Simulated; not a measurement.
## Work function of some solids

Method: LDA (plane waves, PAW), on relaxed slabs with unreconstructed 1×1 surfaces. Clean Ir (110) reconstructs in experiment, so that its row compares unlike surfaces. References are measured values at room or unstated temperature, uncorrected, so that the deviations hold thermal and zero-point effects besides the level's error. The table is a random draw of 10 from 32 values with such references.

Values in eV.

```tsv
solid	reference	LDA	deviation (eV)
bcc Ta (110)	4.74†	4.97	+0.23
fcc Ir (111)	5.78†	5.84	+0.060
fcc Al (100)	4.31 (4.31–4.42)	4.39	+0.080
bcc Nb (110)	4.63†	4.76	+0.13
fcc Ir (110)	5.42†	5.30	-0.12
fcc Pd (111)	5.67 (5.44–5.90)	5.65	-0.020
bcc Mo (111)	4.52†	4.28	-0.24
fcc Pt (111)	5.91 (5.91–6.10)	6.06	+0.15
fcc Cu (211)	4.53†	4.91	+0.38
fcc Ag (111)	4.53 (4.53–4.75)	4.89	+0.36
```

Over these 10 values the mean deviation is +0.10 eV, the mean absolute deviation 0.18 eV (median 0.14 eV), and the worst case fcc Cu (211) at +0.38 eV (its reference is marked and can be at fault), while the 4 unmarked rows have a mean absolute deviation of 0.15 eV; the value is too high in 7 of 10 cases. Over all 32 the mean deviation is +0.067 eV and the mean absolute deviation 0.17 eV (median 0.16 eV).

Spin–orbit coupling is left out, also for the solids with elements from indium on (bcc Ta, fcc Ir, fcc Pt); its size isn't shown.

† marks references with one source in our tables, § those from which another value on file, of any temperature, differs by over 15 %.

Brackets give the range of our sources, which can hold other temperatures.

Differences are worked out from the printed values.

Each level is taken at its own relaxed cell. The program's density-functional and Hartree–Fock values are scalar-relativistic unless marked +SOC, with PAW data made under PBE.

Not in this set, of the surfaces of solids of all kinds but layered and molecular ones with a reference value in our tables and a result at some level: 6 for no value at LDA (not run, a failed fit, an unstable or unbound cell, or a value held back for tests); 5 for a run that failed a test (LDA); 4 for a magnetic order that the run lost, which is no property of LDA; 2 for a structure that the run left (LDA). These can be a level's worst cases. The metals Ce to Yb are counted apart.

References as tabulated in Tran et al. (2019), arXiv:1902.07811; Patra et al. (2017), arXiv:1702.08515.

The program is an electronic-structure code.
